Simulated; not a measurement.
With the unnamed program at the LDA level (PAW), Pt in the fcc (Cu type) structure (Fm-3m) relaxes to a = 3.894 Å. Pt has 12 nearest neighbours from 2.75 Å (cuboctahedral).

Electronic character: metallic (no gap).

An equation-of-state fit gives a bulk modulus of 307 GPa. The relaxed-ion elastic constants in GPa are C11 = 384, C12 = 270, C44 = 91.6. The elastic constants imply a Debye temperature near 255 K.

Measured, for comparison: a (Å) 3.913 [static lattice; 0 K; as given in Daniel Mejia-Rodriguez, S. B. Trickey, Physical review. B. (2018), arXiv:1807.09216] against 3.894; B₀ (GPa) 289 [static lattice; 0 K; as given in H. Levämäki, M. P. J. Punkkinen, K. Kokko et al., Physical Review B (2014), arXiv:1402.3671] against 307; C11 (GPa) 358 [0 K or low temperature; 0 K; as given in Changle Li, Song Lu, Levente Vitos, Scripta Materialia (2021), arXiv:2102.01972] against 384. The calculation is for a static lattice.

The cell was relaxed with LDA under the symmetry of its start. No spin polarisation was allowed. As this level gives no gap, shear constants depend on the k-mesh and smearing (Fermi–Dirac, 0.1 eV here). On the denser mesh and wider smearing of the elastic run this cell carries a stress of 0.4 GPa. Spin–orbit coupling is left out wherever it is not named.

Potentials: the earlier of the program's two PAW sets. The files were generated under PBE; for other functionals the program regenerates the frozen cores, and for LDA and PBEsol the local potential too.
